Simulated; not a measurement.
Results of dielectric-dependent PBE hybrid (plane waves, PAW) for cubic perovskite BaTiO3 (cubic high-temperature phase).

Numerical settings: plane-wave cutoff 460 eV, 6×6×6 k mesh, Fermi–Dirac smearing 0.01 eV, no spin polarisation, exact-exchange fraction 0.150 as found, scalar-relativistic PAW data made under PBE.

The cell has the measured lattice: a = 4.001 Å, b = 4.001 Å, c = 4.001 Å, α = 90.00°, β = 90.00°, γ = 90.00°.

Problem. Give the computed band gap and smallest direct gap on the k points sampled.

Solution. 
- band gap = 3.06 eV (on the SCF k mesh)
- smallest direct gap on the k points sampled = 3.14 eV

Measured, for comparison: band gap 3.2 eV (temperature not stated, not corrected to a static lattice; as tabulated in Matsushita et al. (2011), arXiv:1104.2769).

Note: held by symmetry at 0 K, a high-temperature phase can be a saddle point; cell and atoms aren't relaxed at this level (pressure -1.1 GPa).

Spin–orbit coupling is not included.

The computed numbers hold no vibrational or temperature effects.

Computing time: around 4 core-minutes (rough).

The program is a quantum-chemistry and plane-wave code.
